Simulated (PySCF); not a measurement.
**C4H4O: NMR shifts and spin-spin couplings**

What NMR shifts and spin-spin couplings should C4H4O (`C#CC(C)=O`) show?

Programs: PySCF 2.14.0, with density-fitted response routines of our own. Each step states its level of theory. These are calculated values for one molecule in the gas phase, unless marked as measured. Atoms are numbered from 0 throughout.

### Step 1. Starting geometry

9 atoms, charge 0, multiplicity 1; geometry from: GFN2-xTB.

Bonds of the start (Å): C0–C1 1.20, C1–C2 1.44, C2–C3 1.51, C2–O4 1.21, C0–H5 1.05, C3–H6 1.09, C3–H7 1.09, C3–H8 1.09.

### Step 2. Shielding tensors: PBE0/pcSseg-1

Job settings and geometry (Å):

```
{"job": {"kind": "nmr", "xc": "PBE0", "basis": "pcSseg-1"}, "charge": 0, "multiplicity": 1}
C      2.150982     0.641479    -0.102360
C      1.132182     0.041995     0.108540
C     -0.072784    -0.705433     0.372582
C     -1.319419     0.022800    -0.060403
O     -0.063356    -1.796567     0.884829
H      3.035770     1.175774    -0.292311
H     -1.385565     0.975416     0.462358
H     -1.266861     0.230378    -1.127754
H     -2.197387    -0.579848     0.156578
```

With the program's defaults for keys left out, this is: GIAO PBE0/pcSseg-1 NMR shielding, non-relativistic, gas phase.

**Question.** This job is followed by: B3LYP/pcJ-1 indirect spin-spin coupling, non-relativistic, gas phase. Predict these results of the whole session: ¹³C shifts against TMS (PBE0/pcSseg-1); ¹H shifts against TMS (PBE0/pcSseg-1, means over atoms taken as alike); ¹⁷O shifts against H2O (PBE0/pcSseg-1); largest coupling of the table (B3LYP/pcJ-1).

The runs gave:

| quantity | value |
| --- | --- |
| ¹³C shifts against TMS (PBE0/pcSseg-1) | 187.6, 86.1, 84.4, 36.7 ppm |
| ¹H shifts against TMS (PBE0/pcSseg-1, means over atoms taken as alike) | 2.70, 2.37 ppm |
| ¹⁷O shifts against H2O (PBE0/pcSseg-1) | 712.9 ppm |
| measured, and computed on the same scale | C1 δ 81.9, 84.4; C0 δ 78.1, 86.1 ppm |
| largest coupling of the table (B3LYP/pcJ-1) | ¹J(C,H) C0–H5, 268.2 Hz |

At PBE0/pcSseg-1: The widest tensor belongs to O4: span 1354 ppm, with a paramagnetic part of -774 ppm. 2 measured ¹³C shifts can be compared: mean absolute error 5.3 ppm, mean signed error +5.3 ppm. Vibration, temperature and solvent are missing from the calculation, and it holds one conformer, so part of the miss against the measured shifts is not the functional's. Of the pairs tabulated at B3LYP/pcJ-1, C0–H5 couples most strongly (268.2 Hz; Fermi contact 268.8 Hz).

**Sources of the measured values.**

Pretsch, Buehlmann, Badertscher, Structure Determination of Organic Compounds, 4th ed. (2009) reports, for a solution: ¹³C shift of C1 against TMS 81.9 ppm; ¹³C shift of C0 against TMS 78.1 ppm.

Wall-clock times with 9 atoms in the input: PBE0/pcSseg-1 NMR shielding, 6 s; B3LYP/pcJ-1 indirect spin-spin coupling, 21 s. They ran on one thread (processor not recorded). This isn't a like-for-like benchmark.
